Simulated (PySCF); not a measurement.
CH4O, charge -1, doublet, at the geometry of the source list (a state made from the parent by changing its charge; the spin is typed, not shown lowest) (in this run its highest filled SCF level lies above zero, so its values depend strongly on the basis, on diffuse functions most of all); B3LYP/6-31G** in PySCF.

Input for PySCF:
```python
from pyscf import gto, scf, dft

mol = gto.M(
    atom='''
C    -0.36290000    0.00740000    0.01720000
O     0.90680000   -0.43770000   -0.39480000
H    -0.49680000   -0.09510000    1.09940000
H    -1.08980000   -0.62370000   -0.49020000
H    -0.53830000    1.05070000   -0.26620000
H     1.58100000    0.09850000    0.03460000
''',
    basis='6-31g**',
    charge=-1,
    spin=1,
    verbose=4,
)

mf = dft.UKS(mol)
mf.xc = 'b3lyp'
mf.conv_tol = 1e-6
mf.kernel()
```

It wrote (shortened):

```
PySCF version 2.14.0

[INPUT] verbose = 4
[INPUT] num. atoms = 6
[INPUT] num. electrons = 19
[INPUT] charge = -1
[INPUT] spin (= nelec alpha-beta = 2S) = 1
[INPUT] symmetry False subgroup None
[INPUT] Mole.unit = angstrom
[INPUT] Symbol           X                Y                Z      unit          X                Y                Z       unit  Magmom
[INPUT]  1 C     -0.362900000000   0.007400000000   0.017200000000 AA   -0.685781610605   0.013983973322   0.032503289343 Bohr   0.0
[INPUT]  2 O      0.906800000000  -0.437700000000  -0.394800000000 AA    1.713603649756  -0.827133124722  -0.746063873978 Bohr   0.0
[INPUT]  3 H     -0.496800000000  -0.095100000000   1.099400000000 AA   -0.938815938684  -0.179712954446   2.077564901347 Bohr   0.0
[INPUT]  4 H     -1.089800000000  -0.623700000000  -0.490200000000 AA   -2.059423530551  -1.178622183891  -0.926343746262 Bohr   0.0
[INPUT]  5 H     -0.538300000000   1.050700000000  -0.266200000000 AA   -1.017239572853   1.985535239081  -0.503045094359 Bohr   0.0
[INPUT]  6 H      1.581000000000   0.098500000000   0.034600000000 AA    2.987657002937   0.186138023270   0.065384523910 Bohr   0.0

nuclear repulsion = 40.5111353451737
number of shells = 24
number of NR pGTOs = 82
number of NR cGTOs = 48
basis = 6-31g**
ecp = {}

******** <class 'pyscf.dft.uks.UKS'> ********
method = UKS
initial guess = minao
damping factor = 0
level_shift factor = 0
DIIS = <class 'pyscf.scf.diis.CDIIS'>
diis_start_cycle = 1
diis_space = 8
diis_damp = 0
SCF conv_tol = 1e-06
SCF conv_tol_grad = None
SCF max_cycles = 50
direct_scf = True
direct_scf_tol = 1e-13
number electrons alpha = 10  beta = 9
XC library pyscf.dft.libxc version 7.1.2
    S. Lehtola, C. Steigemann, M. J. T. Oliveira, and M. A. L. Marques,  SoftwareX 7, 1–5 (2018)
XC functionals = b3lyp
    P. J. Stephens, F. J. Devlin, C. F. Chabalowski, and M. J. Frisch,  J. Phys. Chem. 98, 11623 (1994)
radial grids:
    Treutler-Ahlrichs [JCP 102, 346 (1995); DOI:10.1063/1.469408] (M4) radial grids

becke partition: Becke, JCP 88, 2547 (1988); DOI:10.1063/1.454033
pruning grids: <function nwchem_prune>
grids dens level: 3
symmetrized grids: False
atomic radii adjust function: <function treutler_atomic_radii_adjust>
small_rho_cutoff = 0
Set gradient conv threshold to 0.001
tot grids = 67432
init E= -115.72600048476

cycle= 1 E= -115.403436286213  delta_E= 0.323  |g|= 0.578  |ddm|= 3.37
cycle= 2 E= -115.124341497102  delta_E= 0.279  |g|= 1.01  |ddm|= 7.43
cycle= 3 E= -115.544865561854  delta_E= -0.421  |g|= 0.116  |ddm|= 5.78
cycle= 4 E= -115.550426123125  delta_E= -0.00556  |g|= 0.072  |ddm|= 1.47
cycle= 5 E= -115.553130952443  delta_E= -0.0027  |g|= 0.00911  |ddm|= 0.264
cycle= 6 E= -115.553196030226  delta_E= -6.51e-05  |g|= 0.00266  |ddm|= 0.055
cycle= 7 E= -115.553210554543  delta_E= -1.45e-05  |g|= 0.00157  |ddm|= 0.103
cycle= 8 E= -115.553213370262  delta_E= -2.82e-06  |g|= 0.000403  |ddm|= 0.0287
cycle= 9 E= -115.553213568302  delta_E= -1.98e-07  |g|= 0.000109  |ddm|= 0.0115
Extra cycle  E= -115.553213562411  delta_E= 5.89e-09  |g|= 0.000162  |ddm|= 0.00136
converged SCF energy = -115.553213562411  <S^2> = 0.75100145  2S+1 = 2.0010012
```
